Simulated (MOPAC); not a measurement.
Job for MOPAC: PM7 on H2O (SMILES O).

```
PM7 1SCF PRECISE CHARGE=0 THREADS=1
H2O

O     -0.01867044 1     0.10951653 1     4.34010652 1
H      0.75050693 1     0.51458459 1     4.75543896 1
H     -0.78630021 1     0.50547063 1     4.76685954 1
```

Program output:

```
*******************************************************************************
 **                                                                           **
 **                              MOPAC v23.2.5                                **
 **                                                                           **
 *******************************************************************************
 ** MOPAC's Digital Object Identifier: https://doi.org/10.5281/zenodo.6511958 **
 **                                                                           **
 ** Please cite the open-source release paper for use of this MOPAC version:  **
 ** J. E. Moussa and J. J. P. Stewart (2026)                                  **
 ** MOPAC: An open-source semiempirical molecular orbital program             **
 ** J. Open Source Softw., 11(119), 8025, https://doi.org/10.21105/joss.08025 **
 *******************************************************************************

                              PM7 CALCULATION RESULTS

 *******************************************************************************
 *  PM7        - The PM7 Hamiltonian to be used
 *
 *
 *
 *                 CHARGE ON SYSTEM = 0
 *
 *
 *
 *  PRECISE    - TIGHTER CRITERIA TO BE USED
 *  1SCF       - DO 1 SCF AND THEN STOP
 *  THREADS=1  - MULTI-THREADING NOT USED
 *  T=         - A TIME OF 172800.0 SECONDS REQUESTED
 *  DUMP=N     - RESTART FILE WRITTEN EVERY 7200.0 SECONDS REQUESTED
 *******************************************************************************
PM7 1SCF PRECISE CHARGE=0 THREADS=1
 H2O

   ATOM   CHEMICAL          X               Y               Z
  NUMBER   SYMBOL      (ANGSTROMS)     (ANGSTROMS)     (ANGSTROMS)

     1       O         -0.01867044  *   0.10951653  *   4.34010652  *
     2       H          0.75050693  *   0.51458459  *   4.75543896  *
     3       H         -0.78630021  *   0.50547063  *   4.76685954  *



          CARTESIAN COORDINATES

    NO.       ATOM           X           Y           Z

     1         O         -0.0187      0.1095      4.3401
     2         H          0.7505      0.5146      4.7554
     3         H         -0.7863      0.5055      4.7669

 General Reference for PM7:
 "Optimization of Parameters for Semiempirical Methods VI: More Modifications to the
 NDDO Approximations and Re-optimization of Parameters", J. J. P. Stewart, J. Mol. Mod., 1:32, 19 (2013)
 https://link.springer.com/article/10.1007/s00894-012-1667-x

           Empirical Formula: H2 O  =     3 atoms



      MOLECULAR POINT GROUP   :   C2v


      RHF CALCULATION, NO. OF DOUBLY OCCUPIED LEVELS = 4


 -------------------------------------------------------------------------------
 PM7 1SCF PRECISE CHARGE=0 THREADS=1
 H2O



     1SCF WAS SPECIFIED, SO BFGS WAS NOT USED
     SCF FIELD WAS ACHIEVED


                              PM7 CALCULATION
                                                       MOPAC v23.2.5 Linux




          FINAL HEAT OF FORMATION =        -57.74814 KCAL/MOL =    -241.61824 KJ/MOL


          COSMO AREA              =         42.41 SQUARE ANGSTROMS
          COSMO VOLUME            =         25.03 CUBIC ANGSTROMS

          IONIZATION POTENTIAL    =         12.074002 EV
          HOMO LUMO ENERGIES (EV) =        -12.074  3.981
          NO. OF FILLED LEVELS    =          4
          MOLECULAR WEIGHT        =         18.0152         POINT GROUP:  C2v

          MOLECULAR DIMENSIONS (Angstroms)

            Atom       Atom       Distance
            H     3    H     2     1.53688
            O     1    H     2     0.58111
            O     1    H     2     0.00000


          SCF CALCULATIONS        =          1





   ATOM   CHEMICAL          X               Y               Z
  NUMBER   SYMBOL      (ANGSTROMS)     (ANGSTROMS)     (ANGSTROMS)

     1       O         -0.01867044  *   0.10951653  *   4.34010652  *
     2       H          0.75050693  *   0.51458459  *   4.75543896  *
     3       H         -0.78630021  *   0.50547063  *   4.76685954  *

                             CARTESIAN COORDINATES

   1    O       -0.018670440     0.109516530     4.340106520
   2    H        0.750506930     0.514584590     4.755438960
   3    H       -0.786300210     0.505470630     4.766859540


           Empirical Formula: H2 O  =     3 atoms



      MOLECULAR POINT GROUP   :   C2v


                  EIGENVALUES
 -29.43147 -17.77204 -14.18506 -12.07400   3.98114   6.30249


              NET ATOMIC CHARGES AND DIPOLE CONTRIBUTIONS

  ATOM NO.   TYPE          CHARGE      No. of ELECS.   s-Pop       p-Pop
    1          O          -0.650701        6.6507     1.81836     4.83234
    2          H           0.325354        0.6746     0.67465
    3          H           0.325348        0.6747     0.67465
 DIPOLE           X         Y         Z       TOTAL
 POINT-CHG.     0.002     1.252     1.316     1.816
 HYBRID         0.000     0.220     0.231     0.320
 SUM            0.003     1.472     1.547     2.136


          ATOMIC ORBITAL ELECTRON POPULATIONS

     Atom    s        px        py        pz
    1  O   1.81836   1.34938   1.75440   1.72856
    2  H   0.67465
    3  H   0.67465

 **********************
 *                    *
 * JOB ENDED NORMALLY *
 *                    *
 **********************




 == MOPAC DONE ==
```

The run finished.

Cost: about 0.010 core-seconds (a rough figure).
